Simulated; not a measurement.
# C₄H₁₁P: a spread of methods and bases

How do the results and run time of C₄H₁₁P respond when the settings are drawn wide?

Method: the settings change from run to run; program: unnamed code, Gaussian basis.

### 1 The molecule

The structure was relaxed beforehand with PBE0-D4 in a triple-zeta def2 set.

SMILES `C=P(C)(C)C`, 16 atoms, charge 0, spin multiplicity 1.

Atoms are counted from 1 here; the program's logs count them from 0.

Bond lengths: C1–P2 1.663 Å, C1–H6 1.083 Å, C1–H7 1.083 Å, P2–C3 1.809 Å, P2–C4 1.809 Å, P2–C5 1.839 Å, C3–H8 1.091 Å, C3–H9 1.092 Å, C3–H10 1.090 Å, C4–H11 1.092 Å, C4–H12 1.091 Å, C4–H13 1.090 Å, C5–H14 1.092 Å, C5–H15 1.094 Å, C5–H16 1.092 Å. Angles: P2–C1–H6 118.2°, P2–C1–H7 118.2°, H6–C1–H7 117.0°, C1–P2–C3 110.9°, C1–P2–C4 110.9°, C1–P2–C5 122.5°, C3–P2–C4 107.7°, C3–P2–C5 101.8°, C4–P2–C5 101.8°, P2–C3–H8 111.5°, P2–C3–H9 108.6°, P2–C3–H10 109.2°, H8–C3–H9 108.8°, H8–C3–H10 110.2°, H9–C3–H10 108.5°, P2–C4–H11 108.6°, P2–C4–H12 111.5°, P2–C4–H13 109.2° and more.

### 2 PBE0-DH/6-31G

Contents of in.yaml:

```yaml
crystal:
  periodic: [false, false, false]
  atoms:
    - {symbol: C, position_ang: [0.345970, 1.428269, -1.257964]}
    - {symbol: P, position_ang: [0.040941, 0.201778, -0.176666]}
    - {symbol: C, position_ang: [0.925422, 0.476676, 1.376728]}
    - {symbol: C, position_ang: [0.579208, -1.392340, -0.840032]}
    - {symbol: C, position_ang: [-1.654077, -0.190353, 0.418710]}
    - {symbol: H, position_ang: [0.314286, 2.449151, -0.896540]}
    - {symbol: H, position_ang: [0.095256, 1.267132, -2.299595]}
    - {symbol: H, position_ang: [0.686182, -0.290943, 2.114652]}
    - {symbol: H, position_ang: [0.634622, 1.451010, 1.774787]}
    - {symbol: H, position_ang: [1.997183, 0.488949, 1.180752]}
    - {symbol: H, position_ang: [0.075591, -1.560154, -1.794257]}
    - {symbol: H, position_ang: [0.332037, -2.211361, -0.162465]}
    - {symbol: H, position_ang: [1.653946, -1.361602, -1.016664]}
    - {symbol: H, position_ang: [-2.279068, -0.430736, -0.443867]}
    - {symbol: H, position_ang: [-1.677990, -1.024626, 1.125563]}
    - {symbol: H, position_ang: [-2.069500, 0.699158, 0.896859]}
basis:
  gaussian: {orbitals: 6-31G}
hamiltonian: {xc: {name: PBE0-DH}}
output: {forces: true}
```

Started as:

```bash
dft run in.yaml --threads 2 --pin off --events-out ev --progress --plain --max-ram 22528MiB --backend cpu
```

Log (excerpt; [...] marks lines left out):

```text
Functional definition: PBE0-DH
  name "PBE0-DH"
  cite "Brémond & Adamo, J. Chem. Phys. 135, 024106 (2011) doi:10.1063/1.3604569"
  cite "Perdew, Burke & Ernzerhof, Phys. Rev. Lett. 77, 3865 (1996) doi:10.1103/PhysRevLett.77.3865"
[...]
1000 factors; integrals over basis functions are off by at most 2.2e-4 eV
[...]
mean field -13598.88549967 eV, -499.7498244571 hartree, gradient 8.7e-6 eV, S^2 0.000000; 0 other end points of the search recorded, 0 dependent functions left out
9 core orbitals not correlated: weight in the atoms' cores, before any rotation towards them, 1.000 or more for the frozen orbitals, at most 0.000 for the correlated occupied ones
reference -13598.88551248 eV, -499.7498249281 hartree; 16, 16 occupied and 46, 46 virtual orbitals, 1000 factors
second order -14.89461970 eV of doubles, -0.00000000 eV of singles
[...]
Total energy: -13600.74733995 eV, -499.8182458254 hartree
Atom 0 at     0.345970     1.428269    -1.257964 Å, force     0.112487     1.648012    -1.406391 eV/Å
Atom 1 at     0.040941     0.201778    -0.176666 Å, force    -0.109219    -0.530957     0.464080 eV/Å
Atom 2 at     0.925422     0.476676     1.376728 Å, force     0.498274     0.191872     0.931229 eV/Å
Atom 3 at     0.579208    -1.392340    -0.840032 Å, force     0.286665    -0.944662    -0.417155 eV/Å
Atom 4 at    -1.654077    -0.190353     0.418710 Å, force    -1.065543    -0.215856     0.348129 eV/Å
Atom 5 at     0.314286     2.449151    -0.896540 Å, force     0.109405    -0.072968    -0.051139 eV/Å
Atom 6 at     0.095256     1.267132    -2.299595 Å, force     0.126403     0.019208     0.059392 eV/Å
Atom 7 at     0.686182    -0.290943     2.114652 Å, force     0.034456     0.044408    -0.034658 eV/Å
Atom 8 at     0.634622     1.451010     1.774787 Å, force     0.062087    -0.060082     0.036928 eV/Å
Atom 9 at     1.997183     0.488949     1.180752 Å, force    -0.066972    -0.000182     0.033814 eV/Å
Atom 10 at     0.075591    -1.560154    -1.794257 Å, force     0.063098    -0.055786     0.041524 eV/Å
Atom 11 at     0.332037    -2.211361    -0.162465 Å, force     0.032972     0.035544    -0.044585 eV/Å
Atom 12 at     1.653946    -1.361602    -1.016664 Å, force    -0.070913    -0.023171     0.007040 eV/Å
Atom 13 at    -2.279068    -0.430736    -0.443867 Å, force    -0.003253    -0.014090     0.066225 eV/Å
Atom 14 at    -1.677990    -1.024626     1.125563 Å, force     0.002975     0.044953    -0.038512 eV/Å
Atom 15 at    -2.069500     0.699158     0.896859 Å, force    -0.012925    -0.066243     0.004080 eV/Å
Dipole moment:    -0.184308    -0.493222     0.444456 e Å
```

Wall time 4.3 s (2 threads of AMD EPYC 7R13, shared host).

Largest force 2.169 eV/Å, dipole 3.31 D.

### 3 B3LYP5/def2-TZVPP

in.yaml: that of step 2 with these lines changed.

```diff
@@ -20,4 +20,3 @@
 basis:
-  gaussian: {orbitals: 6-31G}
-hamiltonian: {xc: {name: PBE0-DH}}
-output: {forces: true}
+  gaussian: {orbitals: def2-TZVPP}
+hamiltonian: {xc: {name: B3LYP5}}
```

Started as:

```bash
dft run in.yaml --threads 2 --pin off --events-out ev --progress --plain --max-ram 22528MiB --backend cuda --devices 0, --max-vram 18GiB
```

Log (excerpt; [...] marks lines left out):

```text
Functional definition: B3LYP5
  name "B3LYP5"
  cite "Stephens, Devlin, Chabalowski & Frisch, J. Phys. Chem. 98, 11623 (1994) doi:10.1021/j100096a001"
  cite "Becke, Phys. Rev. A 38, 3098 (1988) doi:10.1103/PhysRevA.38.3098"
  cite "Lee, Yang & Parr, Phys. Rev. B 37, 785 (1988) doi:10.1103/PhysRevB.37.785"
  cite "Vosko, Wilk & Nusair, Can. J. Phys. 58, 1200 (1980) doi:10.1139/p80-159"
[...]
1666 factors; their error is unknown
[...]
mean field -13613.41330365 eV, -500.2837114063 hartree, gradient 4.6e-5 eV, S^2 0.000000; 0 other end points of the search recorded, 0 dependent functions left out
reference -13613.41361511 eV, -500.2837228521 hartree; 25, 25 occupied and 295, 295 virtual orbitals, 1666 factors
Total energy: -13613.41361511 eV, -500.2837228521 hartree
```

Run time: 2.5 s. Hardware: 1 × H100 (card shared with other runs) with 2 threads of AMD EPYC 7R13, shared host; peak host memory 0.87 GiB.

### 4 LC-wPBE/cc-pVDZ

This run has density fitting with def2-universal-jkfit, high accuracy, the search for lower states set to off.

in.yaml: that of step 3 with these lines changed.

```diff
@@ -20,3 +20,6 @@
 basis:
-  gaussian: {orbitals: def2-TZVPP}
-hamiltonian: {xc: {name: B3LYP5}}
+  gaussian: {orbitals: cc-pVDZ, fitting: {mean_field: def2-universal-jkfit}}
+hamiltonian: {xc: {name: LC-wPBE}}
+accuracy: high
+scf: {lower_state_search: off}
+output: {forces: true}
```

Started as:

```bash
dft run in.yaml --threads 2 --pin off --events-out ev --progress --plain --max-ram 22528MiB --backend cpu
```

Log (excerpt; [...] marks lines left out):

```text
Functional definition: LC-wPBE
  name "LC-wPBE"
  cite "Vydrov & Scuseria, J. Chem. Phys. 125, 234109 (2006) doi:10.1063/1.2409292"
  cite "Heyd & Scuseria, J. Chem. Phys. 120, 7274 (2004) doi:10.1063/1.1668634"
  cite "Ernzerhof & Perdew, J. Chem. Phys. 109, 3313 (1998) doi:10.1063/1.476928"
  cite "Perdew, Burke & Ernzerhof, Phys. Rev. Lett. 77, 3865 (1996) doi:10.1103/PhysRevLett.77.3865"
  parent pbe
[...]
626 factors; integrals over basis functions are off by at most 2.4e-1 eV
626 factors; integrals over basis functions are off by at most 1.0e-6 eV
[...]
mean field -13609.82884435 eV, -500.1519849567 hartree, gradient 6.4e-8 eV, S^2 0.000000; 0 other end points of the search recorded, 0 dependent functions left out
[...]
reference -13609.82884435 eV, -500.1519849567 hartree; 25, 25 occupied and 104, 104 virtual orbitals, 626 factors
[...]
Atom 8 at     0.634622     1.451010     1.774787 Å, force    -0.063093     0.206350     0.071809 eV/Å
Atom 9 at     1.997183     0.488949     1.180752 Å, force     0.239789     0.017066    -0.059213 eV/Å
Atom 10 at     0.075591    -1.560154    -1.794257 Å, force    -0.105727    -0.022942    -0.200002 eV/Å
Atom 11 at     0.332037    -2.211361    -0.162465 Å, force    -0.044219    -0.179765     0.142943 eV/Å
Atom 12 at     1.653946    -1.361602    -1.016664 Å, force     0.241317     0.024038    -0.051185 eV/Å
Atom 13 at    -2.279068    -0.430736    -0.443867 Å, force    -0.142888    -0.049516    -0.192294 eV/Å
Atom 14 at    -1.677990    -1.024626     1.125563 Å, force     0.001090    -0.160184     0.134684 eV/Å
Atom 15 at    -2.069500     0.699158     0.896859 Å, force    -0.096646     0.199729     0.103214 eV/Å
Dipole moment:    -0.158893    -0.499381     0.445688 e Å
Checks for a lower state left out: stability, starts, cluster_reference, orbital_swaps, neighbouring_geometries, increment
```

Wall time 3.2 s (2 threads of AMD EPYC 7R13, shared host); peak memory 0.28 GiB.

Largest force 0.300 eV/Å, dipole 3.30 D.

### 5 SPW92/def2-TZVPD

Options: charge +1, multiplicity 2, coordinates scaled by 0.92, a point charge of 1.00 e beside it, high accuracy.

Contents of in.yaml:

```yaml
crystal:
  periodic: [false, false, false]
  atoms:
    - {symbol: C, position_ang: [0.318292, 1.314007, -1.157327]}
    - {symbol: P, position_ang: [0.037665, 0.185636, -0.162533]}
    - {symbol: C, position_ang: [0.851388, 0.438542, 1.266590]}
    - {symbol: C, position_ang: [0.532871, -1.280952, -0.772829]}
    - {symbol: C, position_ang: [-1.521751, -0.175125, 0.385213]}
    - {symbol: H, position_ang: [0.289143, 2.253219, -0.824817]}
    - {symbol: H, position_ang: [0.087636, 1.165761, -2.115627]}
    - {symbol: H, position_ang: [0.631287, -0.267667, 1.945480]}
    - {symbol: H, position_ang: [0.583853, 1.334929, 1.632804]}
    - {symbol: H, position_ang: [1.837409, 0.449833, 1.086291]}
    - {symbol: H, position_ang: [0.069544, -1.435342, -1.650717]}
    - {symbol: H, position_ang: [0.305474, -2.034452, -0.149468]}
    - {symbol: H, position_ang: [1.521630, -1.252674, -0.935331]}
    - {symbol: H, position_ang: [-2.096742, -0.396277, -0.408358]}
    - {symbol: H, position_ang: [-1.543751, -0.942655, 1.035518]}
    - {symbol: H, position_ang: [-1.903940, 0.643225, 0.825111]}
basis:
  gaussian: {orbitals: def2-TZVPD, point_charges: [{charge: 1.00, position_ang: [6.321, 0.989, 0.562]}]}
total_charge: 1
magnetization: {spin_polarized: true, initial_magnetization: 1}
hamiltonian: {xc: {name: SPW92}}
accuracy: high
```

Started as:

```bash
dft run in.yaml --threads 2 --pin off --events-out ev --progress --plain --max-ram 22528MiB --backend cuda --devices 0, --max-vram 18GiB
```

Log:

```text
Functional definition: SPW92
  name "SPW92"
  cite "Dirac, Proc. Camb. Phil. Soc. 26, 376 (1930) doi:10.1017/S0305004100016108"
  cite "Slater, Phys. Rev. 81, 385 (1951) doi:10.1103/PhysRev.81.385"
  cite "Perdew & Wang, Phys. Rev. B 45, 13244 (1992) doi:10.1103/PhysRevB.45.13244"
  exchange = slater_x
  correlation = pw_c
4689 factors; integrals over basis functions are off by at most 3.9e-9 eV
mean field evaluation 1: about -13495.3298 eV, gradient 9.0e1 eV
mean field evaluation 2: about -13468.4256 eV, gradient 1.1e2 eV
mean field evaluation 4: about -13528.4604 eV, gradient 1.1e1 eV
mean field evaluation 8: about -13529.0043 eV, gradient 2.3e-1 eV
mean field evaluation 16: about -13529.0045 eV, gradient 3.0e-5 eV
mean field -13529.00451625 eV, -497.1817456837 hartree, gradient 8.7e-8 eV, S^2 0.751512; 0 other end points of the search recorded, 0 dependent functions left out
reference -13529.00452127 eV, -497.1817458681 hartree; 25, 24 occupied and 265, 266 virtual orbitals, 4689 factors
Total energy: -13529.00452127 eV, -497.1817458681 hartree
```

Wall time 8.5 s (1 × H100 (card shared with other runs) with 2 threads of AMD EPYC 7R13, shared host); peak host memory 1.3 GiB.

⟨S²⟩ 0.752.

### 6 CAM-B3LYP/ANO-RCC-VTZP

Set apart from the defaults: charge +1, multiplicity 2, finite nuclei.

Contents of in.yaml:

```yaml
crystal:
  periodic: [false, false, false]
  atoms:
    - {symbol: C, position_ang: [0.345970, 1.428269, -1.257964]}
    - {symbol: P, position_ang: [0.040941, 0.201778, -0.176666]}
    - {symbol: C, position_ang: [0.925422, 0.476676, 1.376728]}
    - {symbol: C, position_ang: [0.579208, -1.392340, -0.840032]}
    - {symbol: C, position_ang: [-1.654077, -0.190353, 0.418710]}
    - {symbol: H, position_ang: [0.314286, 2.449151, -0.896540]}
    - {symbol: H, position_ang: [0.095256, 1.267132, -2.299595]}
    - {symbol: H, position_ang: [0.686182, -0.290943, 2.114652]}
    - {symbol: H, position_ang: [0.634622, 1.451010, 1.774787]}
    - {symbol: H, position_ang: [1.997183, 0.488949, 1.180752]}
    - {symbol: H, position_ang: [0.075591, -1.560154, -1.794257]}
    - {symbol: H, position_ang: [0.332037, -2.211361, -0.162465]}
    - {symbol: H, position_ang: [1.653946, -1.361602, -1.016664]}
    - {symbol: H, position_ang: [-2.279068, -0.430736, -0.443867]}
    - {symbol: H, position_ang: [-1.677990, -1.024626, 1.125563]}
    - {symbol: H, position_ang: [-2.069500, 0.699158, 0.896859]}
basis:
  gaussian: {orbitals: ANO-RCC-VTZP, nuclear_model: gaussian}
total_charge: 1
magnetization: {spin_polarized: true, initial_magnetization: 1}
hamiltonian: {xc: {name: CAM-B3LYP}}
output: {forces: true}
```

Launched as before.

Log (excerpt; [...] marks lines left out):

```text
Functional definition: CAM-B3LYP
  name "CAM-B3LYP"
  cite "Yanai, Tew & Handy, Chem. Phys. Lett. 393, 51 (2004) doi:10.1016/j.cplett.2004.06.011"
  cite "Iikura, Tsuneda, Yanai & Hirao, J. Chem. Phys. 115, 3540 (2001) doi:10.1063/1.1383587"
  cite "Becke, Phys. Rev. A 38, 3098 (1988) doi:10.1103/PhysRevA.38.3098"
  cite "Lee, Yang & Parr, Phys. Rev. B 37, 785 (1988) doi:10.1103/PhysRevB.37.785"
  cite "Vosko, Wilk & Nusair, Can. J. Phys. 58, 1200 (1980) doi:10.1139/p80-159"
[...]
  # Exact exchange under (alpha + beta erf(omega r))/r, Becke's under what is left of 1/r.
[...]
1834 factors; their error is unknown
643 factors; integrals over basis functions are off by at most 5.7e-6 eV
[...]
mean field -13632.74886305 eV, -500.9942801081 hartree, gradient 2.7e-5 eV, S^2 0.754062; 0 other end points of the search recorded, 0 dependent functions left out
[...]
Atom 6 at     0.095256     1.267132    -2.299595 Å, force     0.337627     0.105714    -0.071295 eV/Å
Atom 7 at     0.686182    -0.290943     2.114652 Å, force    -0.009306     0.037399    -0.251286 eV/Å
Atom 8 at     0.634622     1.451010     1.774787 Å, force     0.056432    -0.083878     0.045914 eV/Å
Atom 9 at     1.997183     0.488949     1.180752 Å, force    -0.021388    -0.003730     0.134825 eV/Å
Atom 10 at     0.075591    -1.560154    -1.794257 Å, force     0.059647    -0.067500     0.064343 eV/Å
Atom 11 at     0.332037    -2.211361    -0.162465 Å, force     0.030436     0.251541     0.003278 eV/Å
Atom 12 at     1.653946    -1.361602    -1.016664 Å, force    -0.044084    -0.129215    -0.013078 eV/Å
Atom 13 at    -2.279068    -0.430736    -0.443867 Å, force    -0.028052    -0.022047     0.148495 eV/Å
Atom 14 at    -1.677990    -1.024626     1.125563 Å, force     0.470216     0.168651    -0.215790 eV/Å
Atom 15 at    -2.069500     0.699158     0.896859 Å, force    -0.050673    -0.143860     0.003715 eV/Å
Dipole moment:    -0.067270     0.106298    -0.079114 e Å
```

Run time: 11 s. Hardware: 1 × H100 (card shared with other runs) with 2 threads of AMD EPYC 7R13, shared host; peak host memory 1.3 GiB.

Largest force 5.433 eV/Å, ⟨S²⟩ 0.754.

### 7 B3LYP5/cc-pVTZ-DK

Set apart from the defaults: atoms shaken by 0.03 Å, density fitting with def2-universal-jkfit, finite nuclei, high accuracy.

Contents of in.yaml:

```yaml
crystal:
  periodic: [false, false, false]
  atoms:
    - {symbol: C, position_ang: [0.349300, 1.426656, -1.259479]}
    - {symbol: P, position_ang: [0.012788, 0.219132, -0.159826]}
    - {symbol: C, position_ang: [0.986333, 0.485474, 1.349379]}
    - {symbol: C, position_ang: [0.565953, -1.379839, -0.810661]}
    - {symbol: C, position_ang: [-1.651787, -0.162669, 0.431086]}
    - {symbol: H, position_ang: [0.303175, 2.541260, -0.868437]}
    - {symbol: H, position_ang: [0.076649, 1.288182, -2.292377]}
    - {symbol: H, position_ang: [0.692387, -0.302578, 2.128251]}
    - {symbol: H, position_ang: [0.648432, 1.427755, 1.815171]}
    - {symbol: H, position_ang: [2.022103, 0.488276, 1.227790]}
    - {symbol: H, position_ang: [0.081327, -1.604132, -1.879334]}
    - {symbol: H, position_ang: [0.322214, -2.210489, -0.206595]}
    - {symbol: H, position_ang: [1.636853, -1.333602, -0.996068]}
    - {symbol: H, position_ang: [-2.242713, -0.461416, -0.430991]}
    - {symbol: H, position_ang: [-1.684387, -1.043276, 1.131598]}
    - {symbol: H, position_ang: [-2.058180, 0.754958, 0.908825]}
basis:
  gaussian: {orbitals: cc-pVTZ-DK, fitting: {mean_field: def2-universal-jkfit}, nuclear_model: gaussian}
hamiltonian: {xc: {name: B3LYP5}}
accuracy: high
output: {forces: true}
```

The command is unchanged.

Log (excerpt; [...] marks lines left out):

```text
Functional definition: B3LYP5
  name "B3LYP5"
  cite "Stephens, Devlin, Chabalowski & Frisch, J. Phys. Chem. 98, 11623 (1994) doi:10.1021/j100096a001"
  cite "Becke, Phys. Rev. A 38, 3098 (1988) doi:10.1103/PhysRevA.38.3098"
  cite "Lee, Yang & Parr, Phys. Rev. B 37, 785 (1988) doi:10.1103/PhysRevB.37.785"
  cite "Vosko, Wilk & Nusair, Can. J. Phys. 58, 1200 (1980) doi:10.1139/p80-159"
[...]
626 factors; integrals over basis functions are off by at most 1.0e0 eV
[...]
mean field -13636.67111744 eV, -501.1384202984 hartree, gradient 6.5e-8 eV, S^2 0.000000; 0 other end points of the search recorded, 0 dependent functions left out
[...]
reference -13636.67116723 eV, -501.1384221281 hartree; 25, 25 occupied and 283, 283 virtual orbitals, 626 factors
Total energy: -13636.67116723 eV, -501.1384221281 hartree
Relativity: scalar
[...]
Atom 6 at     0.076649     1.288182    -2.292377 Å, force    -0.107287    -0.000954    -0.131423 eV/Å
Atom 7 at     0.692387    -0.302578     2.128251 Å, force     0.518160     0.845071    -1.035297 eV/Å
Atom 8 at     0.648432     1.427755     1.815171 Å, force     0.304786    -0.162836    -0.318507 eV/Å
Atom 9 at     2.022103     0.488276     1.227790 Å, force     1.529899     0.036475    -0.479711 eV/Å
Atom 10 at     0.081327    -1.604132    -1.879334 Å, force     0.865545     0.668761     2.219709 eV/Å
Atom 11 at     0.322214    -2.210489    -0.206595 Å, force    -0.244887    -0.851138     0.856343 eV/Å
Atom 12 at     1.636853    -1.333602    -0.996068 Å, force     0.024447    -0.021254     0.106863 eV/Å
Atom 13 at    -2.242713    -0.461416    -0.430991 Å, force    -0.195547     0.305306    -0.104178 eV/Å
Atom 14 at    -1.684387    -1.043276     1.131598 Å, force     0.053166     0.917377    -0.351553 eV/Å
Atom 15 at    -2.058180     0.754958     0.908825 Å, force    -0.016633    -0.722089    -0.297893 eV/Å
Dipole moment:    -0.183265    -0.484969     0.439665 e Å
```

It took 4.3 s on 1 × H100 (card shared with other runs) with 2 threads of AMD EPYC 7R13, shared host; peak host memory 0.9 GiB.

Largest force 3.580 eV/Å, dipole 3.27 D.

(Continued in part 2 of 2.)
